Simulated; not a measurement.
# CH₅Al (triplet): correlated methods under varied settings at a displaced geometry (v2)

What do other methods and options give for CH₅Al (triplet) at this geometry, and how long do they take?

Computed with an electronic-structure code, Gaussian basis. Level: the settings change from run to run.

23 further runs of the same task are left out: 10 that didn't finish, 13 set aside as unsound or not needed. Runs told in other sessions of the task aren't counted.

## 1. The system

The geometry is a PBE0/def2-TZVP stationary point (not a proven minimum) with its atoms shifted at random (size 0.100 Å).

7 atoms, charge 0, spin multiplicity 3.

Atoms are counted from 1 here; the program's logs count them from 0.

Bond lengths: Al1–C2 2.230 Å, Al1–H3 1.590 Å, Al1–H4 1.668 Å, C2–H5 1.163 Å, C2–H6 0.958 Å, C2–H7 1.155 Å. Angles: C2–Al1–H3 70.7°, C2–Al1–H4 108.5°, H3–Al1–H4 119.7°, Al1–C2–H5 93.8°, Al1–C2–H6 119.2°, Al1–C2–H7 107.3°, H5–C2–H6 121.5°, H5–C2–H7 103.3°, H6–C2–H7 109.7°.

## 2. BCCD/cc-pVDZ

File in.yaml:

```yaml
crystal:
  periodic: [false, false, false]
  atoms:
    - {symbol: Al, position_ang: [-0.023972, 0.050577, 0.780929]}
    - {symbol: C, position_ang: [-0.079442, -0.059083, -1.445642]}
    - {symbol: H, position_ang: [0.748696, 1.300753, 0.174222]}
    - {symbol: H, position_ang: [0.839224, -1.256827, 1.354009]}
    - {symbol: H, position_ang: [-0.518167, -1.136566, -1.458909]}
    - {symbol: H, position_ang: [-0.488037, 0.653411, -1.938419]}
    - {symbol: H, position_ang: [1.006615, -0.210627, -1.809187]}
basis:
  gaussian: {orbitals: cc-pVDZ}
magnetization: {spin_polarized: true, initial_magnetization: 2}
hamiltonian: {xc: {name: PBE0}}
correlation: {method: bccd, electrons: valence, diis_vectors: 4}
```

Command:

```sh
> dft run in.yaml --threads 1 --pin off --events-out ev --progress --plain --max-ram 2393MiB
```

The log of the run, cut to the lines that bear on the results:

```text
Functional definition: PBE0
  name "PBE0"
  cite "Adamo & Barone, J. Chem. Phys. 110, 6158 (1999) doi:10.1063/1.478522"
  cite "Perdew, Burke & Ernzerhof, Phys. Rev. Lett. 77, 3865 (1996) doi:10.1103/PhysRevLett.77.3865"
  parent pbe
[...]
526 factors; integrals over basis functions are off by at most 1.1e-3 eV
[...]
mean field -7706.43372901 eV, -283.2062159329 hartree, gradient 7.4e-6 eV, S^2 2.006053; 0 other end points of the search recorded, 0 dependent functions left out
6 core orbitals not correlated: weight in the atoms' cores, before any rotation towards them, 1.000 or more for the frozen orbitals, at most 0.000 for the correlated occupied ones
reference -7688.18726505 eV, -282.5356707503 hartree; 7, 5 occupied and 44, 46 virtual orbitals, 526 factors
second order -5.72455052 eV of doubles, -0.20021511 eV of singles
cycle   1  -6.54541731 eV  change   -6.3e-1 eV  update   6.7e-2
[...]
cycle  12  -6.83176345 eV  change    7.6e-6 eV  update   1.5e-5
Total energy: -7695.01902851 eV, -282.7867334264 hartree
```

Wall time 3.5 s (1 thread of AMD EPYC 7B13, shared host).

From the report: ⟨S²⟩ of the determinant 2.006 (pure triplet: 2.00); correlation -6.8318 eV; largest double amplitude 0.04.

## 3. CISD/cc-pVDZ

Edit in.yaml of step 2 so:

```diff
@@ -11,5 +11,4 @@
 basis:
-  gaussian: {orbitals: cc-pVDZ}
-magnetization: {spin_polarized: true, initial_magnetization: 2}
-hamiltonian: {xc: {name: PBE0}}
-correlation: {method: bccd, electrons: valence, diis_vectors: 4}
+  gaussian: {orbitals: cc-pVDZ, point_charges: [{charge: 1.00, position_ang: [5.814, -0.411, -0.900]}]}
+magnetization: {spin_polarized: false, initial_magnetization: 2}
+correlation: {active_space: {ras: {orbitals: [5, 2, 44], electrons: 12, max_holes: 2, max_particles: 2}, fixed_orbitals: true}}
```

Launched as before.

The log of the run:

```text
Functional definition: HF
  name "HF"
  cite "Fock, Z. Phys. 61, 126 (1930) doi:10.1007/BF01340294"
  parent pbe
  exchange = exact_x
  correlation = 0
526 factors; integrals over basis functions are off by at most 1.1e-3 eV
mean field evaluation 1: about -7686.8448 eV, gradient 1.6e1 eV
mean field evaluation 2: about -7686.8874 eV, gradient 1.6e1 eV
mean field evaluation 4: about -7688.3695 eV, gradient 2.3e0 eV
mean field evaluation 8: about -7688.4659 eV, gradient 4.2e-1 eV
mean field evaluation 16: about -7685.7350 eV, gradient 5.8e0 eV
mean field -7688.47249227 eV, -282.5461526572 hartree, gradient 8.9e-6 eV, S^2 2.000000; 1 other end points of the search recorded, 0 dependent functions left out
reference -7688.47249227 eV, -282.5461526572 hartree; 13, 11 occupied and 44, 46 virtual orbitals, 526 factors
state -7694.56669053 eV, -282.7701103125 hartree
Total energy: -7694.56669053 eV, -282.7701103125 hartree
```

Wall time 6 s (1 thread of AMD EPYC 7B13, shared host).

From the report: 423,461 determinants.

## 4. CISD/cc-pVDZ

Edit in.yaml of step 3 so:

```diff
@@ -11,4 +11,5 @@
 basis:
-  gaussian: {orbitals: cc-pVDZ, point_charges: [{charge: 1.00, position_ang: [5.814, -0.411, -0.900]}]}
+  gaussian: {orbitals: cc-pVDZ}
 magnetization: {spin_polarized: false, initial_magnetization: 2}
 correlation: {active_space: {ras: {orbitals: [5, 2, 44], electrons: 12, max_holes: 2, max_particles: 2}, fixed_orbitals: true}}
+accuracy: high
```

Launched as before.

The log of the run:

```text
Functional definition: HF
  name "HF"
  cite "Fock, Z. Phys. 61, 126 (1930) doi:10.1007/BF01340294"
  parent pbe
  exchange = exact_x
  correlation = 0
1343 factors; integrals over basis functions are off by at most 3.5e-9 eV
mean field evaluation 1: about -7686.7765 eV, gradient 1.6e1 eV
mean field evaluation 2: about -7686.8196 eV, gradient 1.6e1 eV
mean field evaluation 4: about -7688.3131 eV, gradient 2.3e0 eV
mean field evaluation 8: about -7688.4104 eV, gradient 4.5e-1 eV
mean field evaluation 16: about -7688.4180 eV, gradient 5.4e-8 eV
mean field -7688.41800619 eV, -282.5441503305 hartree, gradient 5.4e-8 eV, S^2 2.000000; 1 other end points of the search recorded, 0 dependent functions left out
reference -7688.41800619 eV, -282.5441503305 hartree; 13, 11 occupied and 44, 46 virtual orbitals, 1343 factors
state -7694.52283637 eV, -282.7684987017 hartree
Total energy: -7694.52283637 eV, -282.7684987017 hartree
```

It took 7.5 s on 1 thread of AMD EPYC 7B13, shared host.

From the report: 423,461 determinants.

## 5. CCSD on UHF/6-31G

Edit in.yaml of step 4 so:

```diff
@@ -11,5 +11,5 @@
 basis:
-  gaussian: {orbitals: cc-pVDZ}
-magnetization: {spin_polarized: false, initial_magnetization: 2}
-correlation: {active_space: {ras: {orbitals: [5, 2, 44], electrons: 12, max_holes: 2, max_particles: 2}, fixed_orbitals: true}}
-accuracy: high
+  gaussian: {orbitals: 6-31G, point_charges: [{charge: 0.50, position_ang: [4.815, 0.690, 0.111]}]}
+magnetization: {spin_polarized: true, initial_magnetization: 2}
+correlation: {method: ccsd, electrons: outside_noble_gas}
+scf: {lower_state_search: off}
```

Same command.

The log of the run, cut to the lines that bear on the results:

```text
Functional definition: HF
  name "HF"
  cite "Fock, Z. Phys. 61, 126 (1930) doi:10.1007/BF01340294"
  parent pbe
[...]
425 factors; integrals over basis functions are off by at most 2.1e-4 eV
[...]
mean field -7687.13509432 eV, -282.4970041889 hartree, gradient 4.1e-6 eV, S^2 2.014299; 0 other end points of the search recorded, 0 dependent functions left out
6 core orbitals not correlated: weight in the atoms' cores, before any rotation towards them, 1.000 or more for the frozen orbitals, at most 0.000 for the correlated occupied ones
reference -7687.13509432 eV, -282.4970041889 hartree; 7, 5 occupied and 19, 21 virtual orbitals, 425 factors
second order -3.16362346 eV of doubles, -0.00000000 eV of singles
cycle   1  -3.73323369 eV  change   -5.7e-1 eV  update   6.9e-2
[...]
cycle  12  -4.07680783 eV  change   -9.5e-6 eV  update   1.1e-5
Total energy: -7691.21190215 eV, -282.6468241132 hartree
Checks for a lower state left out: stability, starts, cluster_reference, orbital_swaps, neighbouring_geometries, increment
```

It took 0.39 s on 1 thread of AMD EPYC 7B13, shared host.

From the report: ⟨S²⟩ of the determinant 2.014 (pure triplet: 2.00); correlation -4.0768 eV; T1 0.022; largest double amplitude 0.04.

## 6. BCCD on ROHF/cc-pVDZ

Edit in.yaml of step 5 so:

```diff
@@ -11,5 +11,4 @@
 basis:
-  gaussian: {orbitals: 6-31G, point_charges: [{charge: 0.50, position_ang: [4.815, 0.690, 0.111]}]}
-magnetization: {spin_polarized: true, initial_magnetization: 2}
-correlation: {method: ccsd, electrons: outside_noble_gas}
-scf: {lower_state_search: off}
+  gaussian: {orbitals: cc-pVDZ}
+magnetization: {spin_polarized: false, initial_magnetization: 2}
+correlation: {method: bccd, electrons: outside_noble_gas}
```

Launched as before.

The log of the run, cut to the lines that bear on the results:

```text
Functional definition: HF
  name "HF"
  cite "Fock, Z. Phys. 61, 126 (1930) doi:10.1007/BF01340294"
  parent pbe
[...]
526 factors; integrals over basis functions are off by at most 1.1e-3 eV
[...]
mean field -7688.41793683 eV, -282.5441477818 hartree, gradient 8.1e-6 eV, S^2 2.000000; 2 other end points of the search recorded, 0 dependent functions left out
[...]
determinant -7688.41793683 eV, -282.5441477818 hartree, with singles and doubles -7695.07093332 eV, -282.7886408931 hartree
determinant -7685.25899038 eV, -282.4280586410 hartree, with singles and doubles -7692.19105041 eV, -282.6828071482 hartree
6 core orbitals not correlated: weight in the atoms' cores, before any rotation towards them, 1.000 or more for the frozen orbitals, at most 0.000 for the correlated occupied ones
reference -7688.41793683 eV, -282.5441477818 hartree; 7, 5 occupied and 44, 46 virtual orbitals, 526 factors
second order -5.41785008 eV of doubles, -0.08298136 eV of singles
cycle   1  -6.65384528 eV  change   -8.5e-4 eV  update   1.3e-2
[...]
cycle  11  -6.64767798 eV  change    7.0e-7 eV  update   5.2e-6
Total energy: -7695.06561481 eV, -282.7884454416 hartree
```

It took 3.5 s on 1 thread of AMD EPYC 7B13, shared host.

From the report: correlation -6.6477 eV; largest double amplitude 0.04.

## 7. BCCD(T) on ROHF/cc-pVDZ

Edit in.yaml of step 6 so:

```diff
@@ -13,2 +13,4 @@
 magnetization: {spin_polarized: false, initial_magnetization: 2}
-correlation: {method: bccd, electrons: outside_noble_gas}
+correlation: {method: bccd_t, electrons: outside_noble_gas}
+accuracy: high
+output: {forces: true}
```

Same command.

The log of the run, cut to the lines that bear on the results:

```text
Functional definition: HF
  name "HF"
  cite "Fock, Z. Phys. 61, 126 (1930) doi:10.1007/BF01340294"
  parent pbe
[...]
1343 factors; integrals over basis functions are off by at most 3.5e-9 eV
[...]
mean field -7688.41800619 eV, -282.5441503305 hartree, gradient 5.4e-8 eV, S^2 2.000000; 2 other end points of the search recorded, 0 dependent functions left out
[...]
determinant -7688.41800619 eV, -282.5441503305 hartree, with singles and doubles -7695.07098424 eV, -282.7886427643 hartree
determinant -7685.25906720 eV, -282.4280614637 hartree, with singles and doubles -7692.19111100 eV, -282.6828093747 hartree
6 core orbitals not correlated: weight in the atoms' cores, before any rotation towards them, 1.000 or more for the frozen orbitals, at most 0.000 for the correlated occupied ones
[...]
second order -5.41788642 eV of doubles, -0.08298128 eV of singles
cycle   1  -6.65382704 eV  change   -8.5e-4 eV  update   1.3e-2
[...]
cycle  24  -6.64765963 eV  change  -3.7e-10 eV  update  6.1e-10
perturbative correction -0.17164757 eV, -0.0063079319 hartree
[...]
Total energy: -7695.23731338 eV, -282.7947552477 hartree
Atom 0 at    -0.023972     0.050577     0.780929 Å, force    -0.280570    -1.066136     0.966200 eV/Å
Atom 1 at    -0.079442    -0.059083    -1.445642 Å, force     5.166651    -7.736194     2.262870 eV/Å
Atom 2 at     0.748696     1.300753     0.174222 Å, force     0.396646     0.552620    -0.345323 eV/Å
Atom 3 at     0.839224    -1.256827     1.354009 Å, force    -0.279400     0.561592    -0.344628 eV/Å
Atom 4 at    -0.518167    -1.136566    -1.458909 Å, force    -0.026482     1.712752     0.251324 eV/Å
Atom 5 at    -0.488037     0.653411    -1.938419 Å, force    -3.780409     5.548448    -3.494865 eV/Å
Atom 6 at     1.006615    -0.210627    -1.809187 Å, force    -1.196437     0.426918     0.704423 eV/Å
Dipole moment:    -0.042387     0.019635    -0.455873 e Å
```

Run time: 30 s. Hardware: 1 thread of AMD EPYC 7B13, shared host; peak memory 0.64 GiB.

From the report: correlation -6.8193 eV; largest double amplitude 0.04.

## 8. All runs side by side

Where basis and cores are those of an earlier UCCSDT(Q)/cc-pVDZ run (-7695.2760 eV), and the records show the same count of frozen orbitals and kind of state, the miss against it is given; a blank cell means that this couldn't be shown.

```csv
level,correlated,functions,energy (eV),from UCCSDT(Q) (meV),time
BCCD/cc-pVDZ (on PBE0 orbitals),valence,57,-7695.0190,256.9,3.5 s
CISD/cc-pVDZ (beside a point charge),outside noble gas,57,-7694.5667,,6 s
CISD/cc-pVDZ,valence,57,-7694.5228,,7.5 s
CCSD on UHF/6-31G (beside a point charge),outside noble gas,32,-7691.2119,,0.39 s
BCCD on ROHF/cc-pVDZ,outside noble gas,57,-7695.0656,210.4,3.5 s
BCCD(T) on ROHF/cc-pVDZ,outside noble gas,57,-7695.2373,38.7,30 s
```

## 9. What came out

| quantity | value |
| --- | --- |
| runs | 6 |
| quickest | CCSD on UHF/6-31G (beside a point charge), 0.39 s |
| slowest | BCCD(T) on ROHF/cc-pVDZ, 30 s |

What this shows: Total energies in different bases, with other cores or another treatment of relativity can't be set against each other. BCCD(T) on ROHF/cc-pVDZ took 77 times as long as CCSD on UHF/6-31G (beside a point charge); the jobs differ in more than the method. Among the correlated runs with a miss given, it spans +39 to +257 meV. Cores frozen from Kohn-Sham orbitals shift the total energy.
